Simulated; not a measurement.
According to DFT-HSE06 with PAW potentials, Li2Se in the anti-fluorite structure (Fm-3m) relaxes to a = 5.969 Å. Li has 4 nearest neighbours from 2.58 Å (tetrahedral); Se has 8 nearest neighbours from 2.58 Å (cubic).

The Kohn–Sham gap is 3.81 eV (indirect). The valence maximum lies at Γ and the conduction minimum at X (3 equivalent valleys). Gap from HSE06 with spin–orbit coupling: 3.67 eV (at the special points and the edges found without it).

The bulk modulus is 35.7 GPa. Bader charges are Li +0.87, Se -1.74 e.

Measured, for comparison: a (Å) 6.002 [temperature not stated; as given in Syrotyuk, Shved, Condensed Matter Physics (2015), arXiv:1510.06546] against 5.969. The calculation is for a static lattice.

The cell was relaxed with HSE06 under the symmetry of its start. The hybrid was solved on a coarse mesh, the path and, where they were found, the r²SCAN edge points; its band edges are the extreme levels among these. Spin–orbit coupling is left out wherever it is not named.

Potentials: the later of the program's two PAW sets.
